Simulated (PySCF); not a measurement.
# Sodium diatomic (Na₂): NMR shifts and electronic excitations in gas and solvents

Aim: compute the NMR shifts and electronic excitations of Sodium diatomic (Na₂) (`[Na][Na]`), and see what a dielectric continuum does where one was used.

The runs use PySCF 2.14.0, with density-fitted response routines of our own; the level of theory stands in each step. All values are computed, except where a source is named. Atoms are numbered from 0 throughout.

**What was measured.**

From NIST CCCBDB Release 22 (SRD 101), experimental dipoles, for the gas: dipole moment 0 D.

Huber, Herzberg, Constants of Diatomic Molecules, NIST Chemistry WebBook reports, for the gas: excitation to A 1Sigmau+ 1.8202 eV; excitation to B 1Piu 2.5194 eV; excitation to C 1Piu 3.6429 eV; excitation to D 1Piu 4.1518 eV.

The runs below are set against these values where they give the same quantity.

**1. The molecule as given**

2 atoms, charge 0, multiplicity 1; geometry from: GFN2-xTB. The atoms were then displaced at random by about 0.01 Å, so the start is not that level's minimum.

Bonds of the start (Å): Na0–Na1 2.76.

**2. Relaxing the molecule at PBE0-D3(BJ)/def2-SVP**

Job settings and geometry (Å):

```
{"job": {"xc": "PBE0", "basis": "def2-SVP", "d3": "d3bj", "grid": 1, "shake": 0.01, "kind": "geom"}, "charge": 0, "multiplicity": 1}
Na     1.387940    -0.028190     0.001020
Na    -1.370450    -0.000630    -0.013150
```

Launch:

```console
OMP_NUM_THREADS=1 python probes_run.py task.json out
```

The driver reads the jobs from task.json and runs them one after another.

What it wrote:

```text
step   0  E = -324.25405359  max force = 0.010475
step   1  E = -324.25661559  max force = 0.004466
step   2  E = -324.25679939  max force = 0.003812
step   3  E = -324.25733495  max force = 0.000469
step   4  E = -324.25734426  max force = 0.000059
optimisation converged
```

Wall time 6.3 s (1 thread of Intel Xeon at 2.50GHz, shared host); peak memory 0.25 GiB.

The steps of the relaxation:

| step | energy from step 0 (eV) | largest force component (eV/Å) |
| --- | --- | --- |
| 0 | 0.0000 | 0.5386 |
| 1 | -0.0697 | 0.2297 |
| 2 | -0.0747 | 0.1960 |
| 3 | -0.0893 | 0.0241 |
| 4 | -0.0895 | 0.0030 |

The bond:

| bond | before (Å) | after (Å) | change (Å) |
| --- | --- | --- | --- |
| Na0–Na1 | 2.759 | 3.124 | +0.366 |

The end geometry stands in the next job.

| at the end point | value |
| --- | --- |
| point group (found at 0.08 Å tolerance) | Dinfh |
| rotational constants (GHz, main isotopes) | 4.504, 4.504 |
| dipole moment (D) | 0.00 |

**3. Shielding tensors: PBE0/pcSseg-1 in dimethylsulfoxide**

Job settings and geometry (Å):

```
{"job": {"kind": "nmr", "xc": "PBE0", "basis": "pcSseg-1", "solvent": "dimethylsulfoxide", "pop": true}, "charge": 0, "multiplicity": 1}
Na     1.569469    -0.043513     0.005591
Na    -1.554127     0.013301    -0.018421
```

With the program's defaults for keys left out, this is: GIAO PBE0/pcSseg-1 NMR shielding, non-relativistic, IEF-PCM dimethylsulfoxide.

What it wrote:

```text
coarse grid: 3248 points
cycle   1  E = -324.3576996578  dE = -3.535e-02  |g| = 4.852e-02  |ddm| = 7.845e-01
cycle   2  E = -324.3582010047  dE = -5.013e-04  |g| = 2.926e-02  |ddm| = 7.678e-02
cycle   3  E = -324.3582978790  dE = -9.687e-05  |g| = 3.110e-03  |ddm| = 2.233e-02
cycle   4  E = -324.3583055423  dE = -7.663e-06  |g| = 2.497e-04  |ddm| = 1.333e-02
final grid: 22632 points
cycle   5  E = -324.3708226855  dE = -1.930e-06  |g| = 3.489e-03  |ddm| = 2.777e-03
cycle   6  E = -324.3708232574  dE = -5.719e-07  |g| = 2.442e-03  |ddm| = 2.353e-03
cycle   7  E = -324.3708238159  dE = -5.585e-07  |g| = 1.588e-05  |ddm| = 8.900e-04
cycle   8  E = -324.3708238162  dE = -2.678e-10  |g| = 2.865e-06  |ddm| = 9.850e-05
converged SCF energy = -324.3708238162

GIAO shielding tensors (ppm)
atom      isotropic    diamagn.    paramagn.     s11        s22        s33       span
  0 Na     599.105     630.610     -31.505    583.108    583.109    631.097     47.989
  1 Na     599.105     630.610     -31.505    583.108    583.109    631.097     47.989
```

Run time: 4.4 s. Hardware: 1 thread of Intel Xeon at 2.50GHz, shared host; peak memory 0.26 GiB.

No reference compound was run at this level, so shieldings alone are listed. Atoms listed in one row are averaged.

| atoms | environment | σ (ppm) |
| --- | --- | --- |
| Na0, Na1 | Na bonded to Na | 599 |

The run also stored atomic charges by several schemes (e):

| atoms | Mulliken | IAO | Hirshfeld | ESP fit |
| --- | --- | --- | --- | --- |
| Na0, Na1 | 0.00 | 0.00 | 0.00 | 0.00 |

Mayer bond orders: Na0–Na1 1.00.

**4. Nuclear shieldings: PBE0/pcSseg-1 in tetrahydrofuran**

Job settings and geometry (Å):

```
{"job": {"kind": "nmr", "xc": "PBE0", "basis": "pcSseg-1", "solvent": "tetrahydrofuran", "pop": false}, "charge": 0, "multiplicity": 1}
Na     1.569469    -0.043513     0.005591
Na    -1.554127     0.013301    -0.018421
```

Method: GIAO PBE0/pcSseg-1 NMR shielding, non-relativistic, IEF-PCM tetrahydrofuran.

What it wrote:

```text
coarse grid: 3248 points
cycle   1  E = -324.3571160039  dE = -3.483e-02  |g| = 4.806e-02  |ddm| = 7.857e-01
cycle   2  E = -324.3574689050  dE = -3.529e-04  |g| = 2.878e-02  |ddm| = 6.881e-02
cycle   3  E = -324.3575534611  dE = -8.456e-05  |g| = 2.668e-03  |ddm| = 1.851e-02
cycle   4  E = -324.3575572839  dE = -3.823e-06  |g| = 2.542e-04  |ddm| = 8.655e-03
final grid: 22632 points
cycle   5  E = -324.3700737639  dE = -1.897e-06  |g| = 3.473e-03  |ddm| = 2.650e-03
cycle   6  E = -324.3700743280  dE = -5.641e-07  |g| = 2.432e-03  |ddm| = 2.318e-03
cycle   7  E = -324.3700748818  dE = -5.537e-07  |g| = 1.415e-05  |ddm| = 8.937e-04
cycle   8  E = -324.3700748819  dE = -1.697e-10  |g| = 2.484e-06  |ddm| = 8.243e-05
converged SCF energy = -324.3700748819

GIAO shielding tensors (ppm)
atom      isotropic    diamagn.    paramagn.     s11        s22        s33       span
  0 Na     600.798     630.606     -29.807    585.652    585.653    631.090     45.438
  1 Na     600.798     630.606     -29.807    585.652    585.653    631.090     45.438
```

It took 1.2 s on 1 thread of Intel Xeon at 2.50GHz, shared host; peak memory 0.26 GiB.

This run: σ Na0 601 ppm (means over like atoms).

**5. TDDFT and polarisability: CAM-B3LYP/def2-SVPD**

Job settings and geometry (Å):

```
{"job": {"kind": "uv", "xc": "CAM-B3LYP", "basis": "def2-SVPD", "dynamic": true, "nstates": 6, "ntriplets": 0}, "charge": 0, "multiplicity": 1}
Na     1.569469    -0.043513     0.005591
Na    -1.554127     0.013301    -0.018421
```

Method: TDDFT CAM-B3LYP/def2-SVPD, vertical, gas phase, core orbitals frozen in the response.

What it wrote:

```text
coarse grid: 3248 points
cycle   1  E = -324.4170025037  dE = -5.621e-02  |g| = 1.722e-02  |ddm| = 7.897e-01
cycle   2  E = -324.4171377876  dE = -1.353e-04  |g| = 2.215e-03  |ddm| = 6.505e-02
cycle   3  E = -324.4171447360  dE = -6.948e-06  |g| = 3.604e-04  |ddm| = 1.199e-02
final grid: 22632 points
cycle   4  E = -324.4399275201  dE = -4.319e-07  |g| = 1.250e-04  |ddm| = 2.958e-03
cycle   5  E = -324.4399275701  dE = -5.005e-08  |g| = 4.570e-05  |ddm| = 1.013e-03
cycle   6  E = -324.4399275780  dE = -7.844e-09  |g| = 8.103e-07  |ddm| = 5.835e-04
cycle   7  E = -324.4399275780  dE = -1.535e-12  |g| = 1.189e-07  |ddm| = 1.102e-05
converged SCF energy = -324.4399275780

Static polarisability (au): isotropic 234.285, principal 187.223 187.224 328.408

Singlet excitations
state   eV       nm        f      main configurations
  1   2.0957    591.6   0.63842   H->L 1.00
  2   2.6521    467.5   0.56036   H->L+1 0.85, H->L+2 0.16
  3   2.6521    467.5   0.56036   H->L+2 0.85, H->L+1 0.16
  4   3.0251    409.9   0.00000   H->L+3 0.97
  5   3.2530    381.1   0.00000   H->L+4 0.85, H->L+5 0.13
  6   3.2530    381.1   0.00000   H->L+5 0.85, H->L+4 0.13
```

It took 3.5 s on 1 thread of Intel Xeon at 2.50GHz, shared host; peak memory 0.26 GiB.

Frontier orbitals and where they lie:

| orbital | eV | atoms |
| --- | --- | --- |
| HOMO−3 | -32.98 | Na1 50 %, Na0 50 % |
| HOMO−2 | -32.98 | Na1 50 %, Na0 50 % |
| HOMO−1 | -32.96 | Na1 50 %, Na0 50 % |
| HOMO | -4.34 | Na0 50 %, Na1 50 % |
| LUMO | -0.75 | Na1 50 %, Na0 50 % |
| LUMO+1 | 0.09 | Na1 50 %, Na0 50 % |
| LUMO+2 | 0.09 | Na1 50 %, Na0 50 % |

With each of the 6 states as a Gaussian band of 0.4 eV half-width at 1/e, the curve within the window shown has maxima at 479 nm (ε 50,000) L/(mol cm). Beyond the last state computed it falls off for lack of states. The curve at chosen wavelengths:

```json
{"nm": "349", "ε (L/mol/cm)": "284"}
{"nm": "368", "ε (L/mol/cm)": "1820"}
{"nm": "387", "ε (L/mol/cm)": "6770"}
{"nm": "406", "ε (L/mol/cm)": "16608"}
{"nm": "426", "ε (L/mol/cm)": "30281"}
{"nm": "445", "ε (L/mol/cm)": "41848"}
{"nm": "464", "ε (L/mol/cm)": "48498"}
{"nm": "483", "ε (L/mol/cm)": "49821"}
{"nm": "502", "ε (L/mol/cm)": "47653"}
{"nm": "521", "ε (L/mol/cm)": "44163"}
{"nm": "541", "ε (L/mol/cm)": "40492"}
{"nm": "560", "ε (L/mol/cm)": "37365"}
{"nm": "579", "ε (L/mol/cm)": "34409"}
{"nm": "598", "ε (L/mol/cm)": "31368"}
{"nm": "617", "ε (L/mol/cm)": "28118"}
{"nm": "636", "ε (L/mol/cm)": "24696"}
{"nm": "656", "ε (L/mol/cm)": "21054"}
{"nm": "675", "ε (L/mol/cm)": "17722"}
{"nm": "694", "ε (L/mol/cm)": "14649"}
{"nm": "713", "ε (L/mol/cm)": "11919"}
{"nm": "732", "ε (L/mol/cm)": "9569"}
{"nm": "751", "ε (L/mol/cm)": "7598"}
{"nm": "771", "ε (L/mol/cm)": "5902"}
{"nm": "790", "ε (L/mol/cm)": "4610"}
{"nm": "809", "ε (L/mol/cm)": "3582"}
{"nm": "828", "ε (L/mol/cm)": "2772"}
```

Further results of this job:

| property | computed | measured |
| --- | --- | --- |
| dipole moment (D) | 0.00 | 0.00 |
| polarisability (Å³) | 34.72 | – |
| HOMO–LUMO gap (eV) | 3.58 | – |
| −ε(HOMO) (eV) | 4.34 | – |
| C6 with itself (au) | 3688 | – |

Measured: gas; NIST CCCBDB Release 22 (SRD 101), experimental dipoles.

Measured excitation energies, for comparison:

| state | eV | kind |
| --- | --- | --- |
| A 1Sigmau+ | 1.82 | Te (adiabatic, minimum to minimum, no zero-point energy) |
| B 1Piu | 2.52 | Te (adiabatic, minimum to minimum, no zero-point energy) |
| C 1Piu | 3.64 | Te (adiabatic, minimum to minimum, no zero-point energy) |
| D 1Piu | 4.15 | Te (adiabatic, minimum to minimum, no zero-point energy) |

Sources: gas; Huber, Herzberg, Constants of Diatomic Molecules, NIST Chemistry WebBook.

**6. Ultraviolet spectrum: CAM-B3LYP/def2-SVPD in dimethylsulfoxide**

Job settings and geometry (Å):

```
{"job": {"kind": "uv", "xc": "CAM-B3LYP", "basis": "def2-SVPD", "solvent": "dimethylsulfoxide", "nstates": 6, "ntriplets": 0}, "charge": 0, "multiplicity": 1}
Na     1.569469    -0.043513     0.005591
Na    -1.554127     0.013301    -0.018421
```

Level: TDDFT CAM-B3LYP/def2-SVPD, vertical, IEF-PCM dimethylsulfoxide (non-equilibrium linear response), core orbitals frozen in the response.

What it wrote:

```text
coarse grid: 3248 points
cycle   1  E = -324.4195377974  dE = -5.831e-02  |g| = 2.235e-02  |ddm| = 7.830e-01
cycle   2  E = -324.4207911340  dE = -1.253e-03  |g| = 9.059e-03  |ddm| = 9.347e-02
cycle   3  E = -324.4211032181  dE = -3.121e-04  |g| = 1.838e-03  |ddm| = 6.862e-02
cycle   4  E = -324.4211168869  dE = -1.367e-05  |g| = 1.452e-04  |ddm| = 2.253e-02
cycle   5  E = -324.4211169688  dE = -8.188e-08  |g| = 1.327e-05  |ddm| = 2.100e-03
final grid: 22632 points
cycle   6  E = -324.4438976968  dE = -7.485e-08  |g| = 1.810e-05  |ddm| = 1.633e-03
cycle   7  E = -324.4438976973  dE = -4.824e-10  |g| = 4.621e-06  |ddm| = 1.314e-04
converged SCF energy = -324.4438976973

Static polarisability (au): isotropic 495.223, principal 445.445 445.682 594.541

Singlet excitations
state   eV       nm        f      main configurations
  1   2.0101    616.8   0.64918   H->L 1.00
  2   2.3839    520.1   0.60590   H->L+1 0.86, H->L+2 0.14
  3   2.3842    520.0   0.60588   H->L+2 0.86, H->L+1 0.14
  4   3.1759    390.4   0.00000   H->L+3 0.95
  5   3.3407    371.1   0.00000   H->L+4 0.96
  6   3.3408    371.1   0.00000   H->L+5 0.96
```

Run time: 1.6 s. Hardware: 1 thread of Intel Xeon at 2.50GHz, shared host; peak memory 0.26 GiB.

Key values: HOMO -4.37 eV, LUMO -0.42 eV; lowest singlet 2.01 eV.

**7. Ultraviolet spectrum: CAM-B3LYP/def2-SVPD in tetrahydrofuran**

Job settings and geometry (Å):

```
{"job": {"kind": "uv", "xc": "CAM-B3LYP", "basis": "def2-SVPD", "solvent": "tetrahydrofuran", "nstates": 6, "ntriplets": 0}, "charge": 0, "multiplicity": 1}
Na     1.569469    -0.043513     0.005591
Na    -1.554127     0.013301    -0.018421
```

Method: TDDFT CAM-B3LYP/def2-SVPD, vertical, IEF-PCM tetrahydrofuran (non-equilibrium linear response), core orbitals frozen in the response.

What it wrote:

```text
coarse grid: 3248 points
cycle   1  E = -324.4191108162  dE = -5.794e-02  |g| = 2.050e-02  |ddm| = 7.839e-01
cycle   2  E = -324.4200216117  dE = -9.108e-04  |g| = 7.437e-03  |ddm| = 8.502e-02
cycle   3  E = -324.4202155544  dE = -1.939e-04  |g| = 1.552e-03  |ddm| = 5.345e-02
cycle   4  E = -324.4202253783  dE = -9.824e-06  |g| = 1.083e-04  |ddm| = 1.891e-02
final grid: 22632 points
cycle   5  E = -324.4430065261  dE = -1.032e-07  |g| = 4.405e-05  |ddm| = 1.846e-03
cycle   6  E = -324.4430065320  dE = -5.944e-09  |g| = 1.838e-05  |ddm| = 4.607e-04
cycle   7  E = -324.4430065334  dE = -1.367e-09  |g| = 2.972e-06  |ddm| = 2.565e-04
cycle   8  E = -324.4430065334  dE = -3.013e-11  |g| = 4.330e-07  |ddm| = 2.189e-05
converged SCF energy = -324.4430065334

Static polarisability (au): isotropic 417.660, principal 352.003 352.203 548.774

Singlet excitations
state   eV       nm        f      main configurations
  1   1.9831    625.2   0.64895   H->L 1.00
  2   2.4112    514.2   0.59909   H->L+1 0.97
  3   2.4115    514.1   0.59907   H->L+2 0.97
  4   3.1155    398.0   0.00000   H->L+3 0.96
  5   3.3002    375.7   0.00000   H->L+4 0.96
  6   3.3002    375.7   0.00000   H->L+5 0.96
```

Run time: 2 s. Hardware: 1 thread of Intel Xeon at 2.50GHz, shared host; peak memory 0.26 GiB.

In short: HOMO -4.34 eV, LUMO -0.48 eV; lowest singlet 1.98 eV.

**8. Run by run: NMR shifts**

Isotropic shieldings (ppm), means over like atoms, with basis size and wall time:

| run | Na0 | functions | time |
| --- | --- | --- | --- |
| PBE0/pcSseg-1 in dimethylsulfoxide | 599 | 32 | 4.4 s |
| PBE0/pcSseg-1 in tetrahydrofuran | 601 | 32 | 1.2 s |

The continuum's effect on the ground state:

| solvent | ε | polarisation energy (Eh) | μ (D) |
| --- | --- | --- | --- |
| tetrahydrofuran | 7.43 | -0.0033 | 0.00 |
| dimethylsulfoxide | 46.83 | -0.0044 | 0.00 |

**9. Side by side: electronic excitations**

Excitations and ground-state properties, with basis size and wall time:

| run | lowest singlet (eV) | brightest (eV) | f | gap (eV) | α (Å³) | μ (D) | functions | time |
| --- | --- | --- | --- | --- | --- | --- | --- | --- |
| CAM-B3LYP/def2-SVPD | 2.10 | 2.10 | 0.638 | 3.58 | 34.72 | 0.00 | 36 | 3.5 s |
| CAM-B3LYP/def2-SVPD in dimethylsulfoxide | 2.01 | 2.01 | 0.649 | 3.95 | 73.38 | 0.00 | 36 | 1.6 s |
| CAM-B3LYP/def2-SVPD in tetrahydrofuran | 1.98 | 1.98 | 0.649 | 3.86 | 61.89 | 0.00 | 36 | 2 s |

The continuum's effect on the ground state:

| solvent | ε | polarisation energy (Eh) | μ (D) |
| --- | --- | --- | --- |
| tetrahydrofuran | 7.43 | -0.0038 | 0.00 |
| dimethylsulfoxide | 46.83 | -0.0052 | 0.00 |

**10. Summary of results**

```
                                                                               quantity                        value
                                                                            point group                        Dinfh
                                                   rotational constants (main isotopes)               4.50, 4.50 GHz
shieldings of Na (PBE0/pcSseg-1, dimethylsulfoxide, a mean where the table joins atoms)                Na0 599.1 ppm
                                                   lowest singlet (CAM-B3LYP/def2-SVPD)  2.10 eV (592 nm), f = 0.638
                                                          range of the shielding of Na0               599 to 601 ppm
                                                            range of the lowest singlet              1.98 to 2.10 eV
```

Over 4 steps the energy fell by 0.090 eV; of the close pairs, Na0–Na1 changed most, 2.759 to 3.124 Å. The lowest computed singlet (2.10 eV, vertical) stands against 1.82 eV for the lowest singlet in the measured list, an adiabatic value that should lie below a vertical one; the two are paired by order alone, not by symmetry. The lowest singlet, at 2.10 eV, is HOMO→LUMO 1.00 and is bright; of the 6 states computed, the strongest absorption comes from states 2 to 3 together at 2.65 eV. State 1 absorbs in the visible (592 nm). The dipole moment, 0.00 D, compares with 0.00 D measured. The shielding of Na0 (with its like atoms) runs from 599 (PBE0/pcSseg-1 in dimethylsulfoxide) to 601 ppm (PBE0/pcSseg-1 in tetrahydrofuran). The continuum holds electrostatics alone: no hydrogen bonds to the solvent, and the gas-phase geometry is kept. The lowest singlet runs from 1.98 eV (CAM-B3LYP/def2-SVPD in tetrahydrofuran) to 2.10 eV (CAM-B3LYP/def2-SVPD), while the orbital gap spans 3.58 to 3.95 eV. The lowest state need not be the same one in every run.
